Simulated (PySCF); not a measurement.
Rock-salt NaF: Hartree–Fock at its full settings (GTH-HF pseudopotentials, correlation-consistent Gaussian bases up to QZ, k meshes up to 4×4×4, combined by increments) and at cheaper ones (minimal GTH-SZV basis, 2×2×2 k mesh, and GTH-PADE pseudopotentials, so the pseudopotential changes too), in a cell of 2 atoms.

```tsv
level and setting	equilibrium lattice constant a (Å)	bulk modulus (GPa)
Hartree–Fock (PySCF)	4.609	52.7
Hartree–Fock/GTH-SZV (2×2×2 k mesh) (PySCF)	___	___
```

Fill in the missing entries.


- Hartree–Fock/GTH-SZV (2×2×2 k mesh) (PySCF), equilibrium lattice constant a (Å): 4.527
- Hartree–Fock/GTH-SZV (2×2×2 k mesh) (PySCF), bulk modulus (GPa): 76.9

Largest shifts from the full settings: lattice constant a -1.78 % (Hartree–Fock/GTH-SZV (2×2×2 k mesh)), against a difference of +0.59 % of the full result from the reference 4.582 Å (measured, static lattice: zero-point anharmonic expansion removed; as tabulated in Mejia-Rodriguez and Trickey (2018), arXiv:1807.09216); bulk modulus +46 % (Hartree–Fock/GTH-SZV (2×2×2 k mesh)), against a difference of -0.8 % of the full result from the reference 53.1 GPa (measured, 0 K value with the zero-point phonon effect removed; as tabulated in Mejia-Rodriguez and Trickey (2018), arXiv:1807.09216).

Run with cheap settings on purpose, which may leave them unconverged: Hartree–Fock/GTH-SZV (2×2×2 k mesh).
